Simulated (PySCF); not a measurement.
# TDDFT beside published excitation energies

Published values to compare with (the computed states carry no symmetry labels, so the two lists aren't matched line by line):

```json
{"state": "T1", "E (eV)": "1.72", "f": "", "kind of transition": "0-0 transition", "source": "[1]"}
{"state": "S1", "E (eV)": "1.77", "f": "", "kind of transition": "0-0 transition", "source": "[1]"}
{"state": "1B2(π→π*)", "E (eV)": "2.17", "f": "", "kind of transition": "vertical absorption", "source": "[2]"}
{"state": "S2", "E (eV)": "3.56", "f": "", "kind of transition": "0-0 transition", "source": "[1]"}
{"state": "1A1(π→π*)", "E (eV)": "3.84", "f": "", "kind of transition": "vertical absorption", "source": "[3]"}
{"state": "1A1(π→π*)", "E (eV)": "3.84", "f": "", "kind of transition": "vertical absorption", "source": "[2]"}
{"state": "1B2(π→π*)", "E (eV)": "4.49", "f": "", "kind of transition": "vertical absorption", "source": "[3]"}
{"state": "1B2(π→π*)", "E (eV)": "4.49", "f": "", "kind of transition": "vertical absorption", "source": "[2]"}
{"state": "1A2(Ryd)", "E (eV)": "4.86", "f": "", "kind of transition": "vertical absorption", "source": "[2]"}
{"state": "1A1(π→π*)", "E (eV)": "4.91", "f": "", "kind of transition": "vertical absorption", "source": "[2]"}
{"state": "1B1(Ryd)", "E (eV)": "5.29", "f": "", "kind of transition": "vertical absorption", "source": "[2]"}
```

[1] measured, gas; Assessing excited-state geometry optimization strategies for adiabatic photophysical energies, arXiv:2605.06013 (compiled experiment)
[2] computed, CC3/aug-cc-pVTZ, gas; Loos, Jacquemin, bicyclic systems (2021), arXiv:2109.13894
[3] computed, theoretical best estimate (aug-cc-pVQZ), gas; Loos, Comin, Blase, Jacquemin, intramolecular charge-transfer excitations (2021), arXiv:2103.02947

Compound: azulene, C₁₀H₈.
Bonds: C1–C2 (aromatic), C2–C3 (aromatic), C3–C4 (aromatic), C4–C5 (aromatic), C5–C6 (aromatic), C6–C7 (aromatic), C7–C8 (aromatic), C8–C9 (aromatic), C9–C10 (aromatic), C1–C10 (aromatic), C4–C8. Hydrogens: H11 on C1; H12 on C2; H13 on C3; H14 on C5; H15 on C6; H16 on C7; H17 on C9; H18 on C10.

Computed, not measured: TDDFT CAM-B3LYP/def2-SVPD, vertical, gas phase, core orbitals frozen in the response in PySCF 2.14.0, density-fitted response routines. Isolated species at its PBE0-D3(BJ)/def2-SVP geometry, gas phase.

Computed singlets: 2.39 eV (f 0.008); 3.75 eV (f 0.003); 4.77 eV (f 0.074); 5.06 eV (f 1.132); 5.69 eV (f 0.000); 6.12 eV (f 0.001); 6.15 eV (f 0.000); 6.19 eV (f 0.213); 6.31 eV (f 0.000); 6.73 eV (f 0.027). Computed triplets (Tamm–Dancoff): 2.03, 2.44, 2.85, 3.91 eV.

Adiabatic (Te) and 0-0 energies refer to the relaxed excited state and aren't the vertical quantity computed here.

The vertical ionisation energy (ΔSCF) is 7.34 eV, 0.61 eV above S10.

Timing: the TDDFT CAM-B3LYP/def2-SVPD run behind this (18 atoms in its input) took 5 min of wall time on one thread (processor not recorded).
